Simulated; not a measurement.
**CH₅ (doublet): correlated methods under varied settings at distance C1–H5 along a hydrogen transfer = 1.130 Å**

Aim: run CH₅ (doublet) at one geometry under a spread of methods, basis sets, frozen cores, active spaces and options, and see what each costs and gives.

Program: an electronic-structure code, Gaussian basis. Level of theory: the settings change from run to run. These are calculated values, not measurements.

### 1 What is computed

The geometry derives from fragments relaxed apart (PBE0/def2-TZVP) and kept rigid, so it is no stationary point. A hydrogen atom is moved between rigid fragments.

6 atoms, charge 0, spin multiplicity 2.

Atoms are counted from 1 here; the program's logs count them from 0.

Bond lengths: C1–H2 1.090 Å, C1–H3 1.090 Å, C1–H4 1.090 Å, C1–H5 1.130 Å. Angles: H2–C1–H3 109.5°, H2–C1–H4 109.5°, H2–C1–H5 109.5°, H3–C1–H4 109.5°, H3–C1–H5 109.5°, H4–C1–H5 109.5°.

### 2 NEVPT2(5,4)/6-31G

Contents of in.yaml:

```yaml
crystal:
  periodic: [false, false, false]
  atoms:
    - {symbol: C, position_ang: [-0.127357, 0.000000, 0.000000]}
    - {symbol: H, position_ang: [-0.490563, 1.027301, 0.000000]}
    - {symbol: H, position_ang: [-0.490563, -0.513650, 0.889668]}
    - {symbol: H, position_ang: [-0.490563, -0.513650, -0.889669]}
    - {symbol: H, position_ang: [1.002643, 0.000000, 0.000000]}
    - {symbol: H, position_ang: [1.986643, 0.000000, 0.000000]}
basis:
  gaussian: {orbitals: 6-31G}
magnetization: {spin_polarized: false, initial_magnetization: 1}
correlation: {method: sc_nevpt2, electrons: outside_noble_gas, active_space: {window: {electrons: 5, orbitals: 4}, states: [{multiplicity: 2, weights: [1, 1]}, {multiplicity: 4, weights: [1]}], root: 0}}
output: {forces: true}
```

Run with:

```sh
dft run in.yaml --threads 1 --pin off --events-out ev --progress --plain --max-ram 2393MiB
```

The log of the run (excerpt; [...] marks lines left out):

```text
Functional definition: HF
  name "HF"
  cite "Fock, Z. Phys. 61, 126 (1930) doi:10.1007/BF01340294"
  parent pbe
[...]
442 factors; integrals over basis functions are off by at most 1.3e-7 eV
[...]
mean field -1105.75515708 eV, -40.6357525150 hartree, gradient 7.1e-6 eV, S^2 0.750000; 0 other end points of the search recorded, 0 dependent functions left out
reference -1105.75515708 eV, -40.6357525150 hartree; 6, 5 occupied and 13, 14 virtual orbitals, 442 factors
state -1105.57206575 eV, -40.6290240328 hartree
state -1096.69176288 eV, -40.3026789215 hartree
state -1105.57206575 eV, -40.6290240328 hartree; corrected -1108.70108494 eV, -40.7440133670 hartree
state -1096.69176288 eV, -40.3026789215 hartree; corrected -1099.62005658 eV, -40.4102917302 hartree
state -1093.92773170 eV, -40.2011026491 hartree
state -1093.92773170 eV, -40.2011026491 hartree; corrected -1096.63843013 eV, -40.3007189791 hartree
[...]
Total energy: -1108.70108494 eV, -40.7440133670 hartree
Atom 0 at    -0.127357     0.000000     0.000000 Å, force    -1.702906    -1.308946     0.000001 eV/Å
Atom 1 at    -0.490563     1.027301     0.000000 Å, force     0.534062     1.073386    -0.000000 eV/Å
Atom 2 at    -0.490563    -0.513650     0.889668 Å, force    -0.094324    -0.234732    -0.238962 eV/Å
Atom 3 at    -0.490563    -0.513650    -0.889669 Å, force    -0.094324    -0.234732     0.238962 eV/Å
Atom 4 at     1.002643     0.000000     0.000000 Å, force    -1.183191     0.635700     0.000000 eV/Å
Atom 5 at     1.986643     0.000000     0.000000 Å, force     2.540683     0.069323    -0.000000 eV/Å
Dipole moment:    -0.099473     0.002321    -0.000000 e Å
```

It took 0.42 s on 1 thread of Arm Neoverse V1, shared host.

From the report: 24 determinants; active occupations 1.99, 1.34, 1.33, 0.34.

### 3 CASSCF(1,10)/6-31G

Edit in.yaml of step 2 so:

```diff
@@ -10,5 +10,6 @@
 basis:
-  gaussian: {orbitals: 6-31G}
+  gaussian: {orbitals: 6-31G, point_charges: [{charge: -1.00, position_ang: [6.678, -0.624, -0.698]}]}
 magnetization: {spin_polarized: false, initial_magnetization: 1}
-correlation: {method: sc_nevpt2, electrons: outside_noble_gas, active_space: {window: {electrons: 5, orbitals: 4}, states: [{multiplicity: 2, weights: [1, 1]}, {multiplicity: 4, weights: [1]}], root: 0}}
+correlation: {active_space: {window: {electrons: 1, orbitals: 10}, states: [{multiplicity: 2, weights: [0.5, 1]}]}}
+scf: {lower_state_search: off}
 output: {forces: true}
```

Same command.

The log of the run (excerpt; [...] marks lines left out):

```text
Functional definition: HF
  name "HF"
  cite "Fock, Z. Phys. 61, 126 (1930) doi:10.1007/BF01340294"
  parent pbe
[...]
442 factors; integrals over basis functions are off by at most 1.3e-7 eV
[...]
mean field -1105.71573489 eV, -40.6343037761 hartree, gradient 7.4e-6 eV, S^2 0.750000; 0 other end points of the search recorded, 0 dependent functions left out
reference -1105.71573489 eV, -40.6343037761 hartree; 6, 5 occupied and 13, 14 virtual orbitals, 442 factors
state -1105.03029753 eV, -40.6091144178 hartree
state -1096.42131492 eV, -40.2927401423 hartree
[...]
Total energy: -1099.29097579 eV, -40.3981982341 hartree
Atom 0 at    -0.127357     0.000000     0.000000 Å, force    -4.775497    -0.105340    -0.117509 eV/Å
Atom 1 at    -0.490563     1.027301     0.000000 Å, force     0.746992     1.349741    -0.005652 eV/Å
Atom 2 at    -0.490563    -0.513650     0.889668 Å, force     0.755797    -0.661219     1.131340 eV/Å
Atom 3 at    -0.490563    -0.513650    -0.889669 Å, force     0.787343    -0.584484    -1.009710 eV/Å
Atom 4 at     1.002643     0.000000     0.000000 Å, force     4.634397     0.008929     0.010014 eV/Å
Atom 5 at     1.986643     0.000000     0.000000 Å, force    -2.036979    -0.026490    -0.029560 eV/Å
Dipole moment:     0.713415    -0.016704    -0.018719 e Å
Checks for a lower state left out: stability, starts, cluster_reference, orbital_swaps, neighbouring_geometries, increment
```

Run time: 0.27 s. Hardware: 1 thread of Arm Neoverse V1, shared host.

From the report: 10 determinants; active occupations 0.67, 0.33, 0.00, 0.00, 0.00, 0.00, 0.00, 0.00, 0.00, 0.00.

### 4 NEVPT4(SD)(9,5)/6-31G

Contents of in.yaml:

```yaml
crystal:
  periodic: [false, false, false]
  atoms:
    - {symbol: C, position_ang: [-0.127357, 0.000000, 0.000000]}
    - {symbol: H, position_ang: [-0.490563, 1.027301, 0.000000]}
    - {symbol: H, position_ang: [-0.490563, -0.513650, 0.889668]}
    - {symbol: H, position_ang: [-0.490563, -0.513650, -0.889669]}
    - {symbol: H, position_ang: [1.002643, 0.000000, 0.000000]}
    - {symbol: H, position_ang: [1.986643, 0.000000, 0.000000]}
basis:
  gaussian: {orbitals: 6-31G, point_charges: [{charge: -0.50, position_ang: [5.697, 0.006, -0.776]}]}
magnetization: {spin_polarized: false, initial_magnetization: 1}
correlation: {method: fic_nevpt4_sd, electrons: outside_noble_gas, active_space: {window: {electrons: 9, orbitals: 5}, states: [{multiplicity: 2, weights: [0.5, 1, 0.5, 1]}]}}
```

Same command.

The log of the run (excerpt; [...] marks lines left out):

```text
Functional definition: HF
  name "HF"
  cite "Fock, Z. Phys. 61, 126 (1930) doi:10.1007/BF01340294"
  parent pbe
[...]
442 factors; integrals over basis functions are off by at most 1.3e-7 eV
[...]
mean field -1105.72071496 eV, -40.6344867902 hartree, gradient 7.3e-6 eV, S^2 0.750000; 0 other end points of the search recorded, 0 dependent functions left out
reference -1105.72071496 eV, -40.6344867902 hartree; 6, 5 occupied and 13, 14 virtual orbitals, 442 factors
state -1105.12468596 eV, -40.6125831286 hartree
state -1096.32010054 eV, -40.2890205825 hartree
state -1096.26860985 eV, -40.2871283344 hartree
state -1095.84085076 eV, -40.2714084777 hartree
state -1105.12468596 eV, -40.6125831286 hartree; corrected -1109.03475183 eV, -40.7562753990 hartree
state -1096.32010054 eV, -40.2890205825 hartree; corrected -1099.77543253 eV, -40.4160016909 hartree
state -1096.26860985 eV, -40.2871283344 hartree; corrected -1099.77030567 eV, -40.4158132822 hartree
state -1095.84085076 eV, -40.2714084777 hartree; corrected -1100.38295261 eV, -40.4383276422 hartree
Total energy: -1101.52030463 eV, -40.4801245579 hartree
```

Run time: 0.36 s. Hardware: 1 thread of Arm Neoverse V1, shared host.

From the report: 5 determinants; active occupations 2.00, 1.83, 1.83, 1.67, 1.67.

### 5 BCCD on UHF/def2-mTZVP

Contents of in.yaml:

```yaml
crystal:
  periodic: [false, false, false]
  atoms:
    - {symbol: C, position_ang: [-0.127357, 0.000000, 0.000000]}
    - {symbol: H, position_ang: [-0.490563, 1.027301, 0.000000]}
    - {symbol: H, position_ang: [-0.490563, -0.513650, 0.889668]}
    - {symbol: H, position_ang: [-0.490563, -0.513650, -0.889669]}
    - {symbol: H, position_ang: [1.002643, 0.000000, 0.000000]}
    - {symbol: H, position_ang: [1.986643, 0.000000, 0.000000]}
basis:
  gaussian: {orbitals: def2-mTZVP}
magnetization: {spin_polarized: true, initial_magnetization: 1}
correlation: {method: bccd, electrons: all, diis_vectors: 4}
```

Same command.

The log of the run (excerpt; [...] marks lines left out):

```text
Functional definition: HF
  name "HF"
  cite "Fock, Z. Phys. 61, 126 (1930) doi:10.1007/BF01340294"
  parent pbe
[...]
358 factors; integrals over basis functions are off by at most 1.1e-3 eV
[...]
mean field -1106.60989236 eV, -40.6671634572 hartree, gradient 1.2e-6 eV, S^2 0.765644; 0 other end points of the search recorded, 0 dependent functions left out
reference -1106.60989236 eV, -40.6671634572 hartree; 6, 5 occupied and 28, 29 virtual orbitals, 358 factors
second order -4.44137782 eV of doubles, -0.00000000 eV of singles
cycle   1  -4.86917268 eV  change   -4.3e-1 eV  update   5.2e-2
[...]
cycle  10  -5.07659734 eV  change    1.6e-6 eV  update   4.8e-6
Total energy: -1111.68648970 eV, -40.8537249683 hartree
```

It took 0.69 s on 1 thread of Arm Neoverse V1, shared host.

From the report: ⟨S²⟩ of the determinant 0.766 (pure doublet: 0.75); correlation -5.0766 eV; largest double amplitude 0.04.

### 6 CISD/def2-mTZVP

Edit in.yaml of step 5 so:

```diff
@@ -11,3 +11,5 @@
   gaussian: {orbitals: def2-mTZVP}
-magnetization: {spin_polarized: true, initial_magnetization: 1}
-correlation: {method: bccd, electrons: all, diis_vectors: 4}
+magnetization: {spin_polarized: false, initial_magnetization: 1}
+correlation: {active_space: {ras: {orbitals: [5, 1, 28], electrons: 11, max_holes: 2, max_particles: 2}, fixed_orbitals: true}}
+accuracy: high
+output: {forces: true}
```

The command is unchanged.

The log of the run (excerpt; [...] marks lines left out):

```text
Functional definition: HF
  name "HF"
  cite "Fock, Z. Phys. 61, 126 (1930) doi:10.1007/BF01340294"
  parent pbe
[...]
685 factors; integrals over basis functions are off by at most 3.5e-9 eV
[...]
mean field -1106.46562964 eV, -40.6618619000 hartree, gradient 2.4e-8 eV, S^2 0.750000; 0 other end points of the search recorded, 0 dependent functions left out
reference -1106.46562964 eV, -40.6618619000 hartree; 6, 5 occupied and 28, 29 virtual orbitals, 685 factors
state -1111.45382268 eV, -40.8451746131 hartree
[...]
Total energy: -1111.45382268 eV, -40.8451746131 hartree
Atom 0 at    -0.127357     0.000000     0.000000 Å, force    -1.614013     0.000016     0.000000 eV/Å
Atom 1 at    -0.490563     1.027301     0.000000 Å, force     0.183769    -0.022055    -0.000000 eV/Å
Atom 2 at    -0.490563    -0.513650     0.889668 Å, force     0.183764     0.011020    -0.019090 eV/Å
Atom 3 at    -0.490563    -0.513650    -0.889669 Å, force     0.183764     0.011020     0.019090 eV/Å
Atom 4 at     1.002643     0.000000     0.000000 Å, force    -1.154516    -0.000000    -0.000000 eV/Å
Atom 5 at     1.986643     0.000000     0.000000 Å, force     2.217233     0.000000     0.000000 eV/Å
Dipole moment:    -0.144469    -0.000000    -0.000000 e Å
```

Wall time 2.2 s (1 thread of Arm Neoverse V1, shared host).

From the report: 28,040 determinants.

### 7 MP2 on ROHF/6-31G

Edit in.yaml of step 6 so:

```diff
@@ -10,6 +10,5 @@
 basis:
-  gaussian: {orbitals: def2-mTZVP}
+  gaussian: {orbitals: 6-31G}
 magnetization: {spin_polarized: false, initial_magnetization: 1}
-correlation: {active_space: {ras: {orbitals: [5, 1, 28], electrons: 11, max_holes: 2, max_particles: 2}, fixed_orbitals: true}}
-accuracy: high
+correlation: {method: mp2, electrons: all}
 output: {forces: true}
```

Launched as before.

The log of the run (excerpt; [...] marks lines left out):

```text
Functional definition: HF
  name "HF"
  cite "Fock, Z. Phys. 61, 126 (1930) doi:10.1007/BF01340294"
  parent pbe
[...]
287 factors; integrals over basis functions are off by at most 4.8e-4 eV
[...]
mean field -1105.75509553 eV, -40.6357502529 hartree, gradient 7.0e-6 eV, S^2 0.750000; 0 other end points of the search recorded, 0 dependent functions left out
[...]
reference -1105.75509553 eV, -40.6357502529 hartree; 6, 5 occupied and 13, 14 virtual orbitals, 287 factors
second order -2.87704800 eV of doubles, -0.07119899 eV of singles
[...]
Total energy: -1108.70334252 eV, -40.7440963316 hartree
Atom 0 at    -0.127357     0.000000     0.000000 Å, force    -1.580266     0.000017    -0.000000 eV/Å
Atom 1 at    -0.490563     1.027301     0.000000 Å, force     0.086109     0.268165    -0.000000 eV/Å
Atom 2 at    -0.490563    -0.513650     0.889668 Å, force     0.086103    -0.134091     0.232249 eV/Å
Atom 3 at    -0.490563    -0.513650    -0.889669 Å, force     0.086103    -0.134091    -0.232249 eV/Å
Atom 4 at     1.002643     0.000000     0.000000 Å, force    -0.878932    -0.000000    -0.000000 eV/Å
Atom 5 at     1.986643     0.000000     0.000000 Å, force     2.200883     0.000000    -0.000000 eV/Å
Dipole moment:    -0.132075    -0.000000     0.000000 e Å
```

It took 0.18 s on 1 thread of Arm Neoverse V1, shared host.

### 8 MRCISD+Q(1,4)/6-31G

Edit in.yaml of step 7 so:

```diff
@@ -12,3 +12,3 @@
 magnetization: {spin_polarized: false, initial_magnetization: 1}
-correlation: {method: mp2, electrons: all}
-output: {forces: true}
+correlation: {method: fic_mrcisd_q, electrons: outside_noble_gas, active_space: {window: {electrons: 1, orbitals: 4}}}
+scf: {lower_state_search: off}
```

The command is unchanged.

The log of the run (excerpt; [...] marks lines left out):

```text
Functional definition: HF
  name "HF"
  cite "Fock, Z. Phys. 61, 126 (1930) doi:10.1007/BF01340294"
  parent pbe
[...]
287 factors; integrals over basis functions are off by at most 4.8e-4 eV
[...]
mean field -1105.75509553 eV, -40.6357502529 hartree, gradient 7.0e-6 eV, S^2 0.750000; 0 other end points of the search recorded, 0 dependent functions left out
reference -1105.75509553 eV, -40.6357502529 hartree; 6, 5 occupied and 13, 14 virtual orbitals, 287 factors
state -1105.75509553 eV, -40.6357502529 hartree
contracted CI cycle   1: correlation 0.00000000 eV, 0.0000000000 hartree, residual 1.48e1 eV
contracted CI cycle   2: correlation -3.18932327 eV, -0.1172054684 hartree, residual 2.59e0 eV
contracted CI cycle   3: correlation -3.31846432 eV, -0.1219513144 hartree, residual 6.59e-1 eV
contracted CI cycle   4: correlation -3.32767569 eV, -0.1222898259 hartree, residual 1.58e-1 eV
contracted CI cycle   5: correlation -3.32823410 eV, -0.1223103472 hartree, residual 4.84e-2 eV
contracted CI cycle   6: correlation -3.32828754 eV, -0.1223123109 hartree, residual 1.48e-2 eV
contracted CI cycle   7: correlation -3.32829246 eV, -0.1223124920 hartree, residual 3.99e-3 eV
contracted CI cycle   8: correlation -3.32829285 eV, -0.1223125062 hartree, residual 1.14e-3 eV
contracted CI cycle   9: correlation -3.32829288 eV, -0.1223125072 hartree, residual 3.00e-4 eV
state -1105.75509553 eV, -40.6357502529 hartree; corrected -1109.27870344 eV, -40.7652404552 hartree
WARN: 3 active orbitals are nearly empty or full. The corrections depend on them more than the energy does, and are more stable in an active space without them
Total energy: -1109.27870344 eV, -40.7652404552 hartree
Checks for a lower state left out: stability, starts, cluster_reference, orbital_swaps, neighbouring_geometries, increment
```

Run time: 0.45 s. Hardware: 1 thread of Arm Neoverse V1, shared host.

From the report: 3 determinants; active occupations 1.00, 0.00, 0.00, 0.00. The report marks this result as in doubt.

### 9 BCCD/cc-pVDZ

Edit in.yaml of step 8 so:

```diff
@@ -10,5 +10,7 @@
 basis:
-  gaussian: {orbitals: 6-31G}
-magnetization: {spin_polarized: false, initial_magnetization: 1}
-correlation: {method: fic_mrcisd_q, electrons: outside_noble_gas, active_space: {window: {electrons: 1, orbitals: 4}}}
+  gaussian: {orbitals: cc-pVDZ}
+magnetization: {spin_polarized: true, initial_magnetization: 1}
+hamiltonian: {xc: {name: B3LYP}, pseudopotentials: {relativity: scalar}}
+correlation: {method: bccd, electrons: outside_noble_gas, diis_vectors: 12}
+accuracy: high
 scf: {lower_state_search: off}
```

The command is unchanged.

The log of the run (excerpt; [...] marks lines left out):

```text
Functional definition: B3LYP
  name "B3LYP"
  cite "Stephens, Devlin, Chabalowski & Frisch, J. Phys. Chem. 98, 11623 (1994) doi:10.1021/j100096a001"
  cite "Becke, Phys. Rev. A 38, 3098 (1988) doi:10.1103/PhysRevA.38.3098"
  cite "Lee, Yang & Parr, Phys. Rev. B 37, 785 (1988) doi:10.1103/PhysRevB.37.785"
  cite "Vosko, Wilk & Nusair, Can. J. Phys. 58, 1200 (1980) doi:10.1139/p80-159"
[...]
874 factors; integrals over basis functions are off by at most 3.2e-9 eV
[...]
mean field -1116.05979976 eV, -41.0144411486 hartree, gradient 3.7e-8 eV, S^2 0.753934; 0 other end points of the search recorded, 0 dependent functions left out
1 core orbitals not correlated: weight in the atoms' cores, before any rotation towards them, 1.000 or more for the frozen orbitals, at most 0.000 for the correlated occupied ones
reference -1106.63231375 eV, -40.6679874280 hartree; 5, 4 occupied and 33, 34 virtual orbitals, 874 factors
second order -4.75455566 eV of doubles, -0.12450991 eV of singles
cycle   1  -5.31047586 eV  change   -4.3e-1 eV  update   4.5e-2
[...]
cycle  20  -5.48207033 eV  change  -5.4e-10 eV  update  2.7e-10
Total energy: -1112.11438409 eV, -40.8694497969 hartree
Relativity: scalar
Checks for a lower state left out: stability, starts, cluster_reference, orbital_swaps, neighbouring_geometries, increment
```

Wall time 3 s (1 thread of Arm Neoverse V1, shared host).

From the report: ⟨S²⟩ of the determinant 0.754 (pure doublet: 0.75); correlation -5.4821 eV; largest double amplitude 0.03. The orbitals are Kohn-Sham ones, so correlation energy and T1 don't compare with those on Hartree-Fock orbitals.

### 10 The runs in one table

Where basis and cores are those of an earlier RCCSDTQ/6-31G run (-1109.3016 eV), and the state is the same kind, the miss against it is given. † marks a result that the program doubts.

```csv
level,correlated,functions,energy (eV),from RCCSDTQ (meV),time
"NEVPT2(5,4)/6-31G (root 0 of an average)",outside noble gas,19,-1108.7011,,0.42 s
"CASSCF(1,10)/6-31G (mean of several states, beside a point charge)",,19,-1099.2910,,0.27 s
"NEVPT4(SD)(9,5)/6-31G (mean of several states, beside a point charge)",outside noble gas,19,-1101.5203,,0.36 s
BCCD on UHF/def2-mTZVP,all,34,-1111.6865,,0.69 s
CISD/def2-mTZVP,all,34,-1111.4538,,2.2 s
MP2 on ROHF/6-31G,all,19,-1108.7033,,0.18 s
"MRCISD+Q(1,4)/6-31G †",outside noble gas,19,-1109.2787,22.9,0.45 s
"BCCD/cc-pVDZ (on B3LYP orbitals, relativity set)",outside noble gas,39,-1112.1144,,3 s
```

### 11 Results

```
          quantity                                                  value
              runs                                                      8
          quickest                              MP2 on ROHF/6-31G, 0.18 s
           slowest  BCCD/cc-pVDZ (on B3LYP orbitals, relativity set), 3 s
nearest to RCCSDTQ                      MRCISD+Q(1,4)/6-31G † (+22.9 meV)
```

Total energies in different bases or with other cores can't be set against each other. BCCD/cc-pVDZ (on B3LYP orbitals, relativity set) took 17 times as long as MP2 on ROHF/6-31G.
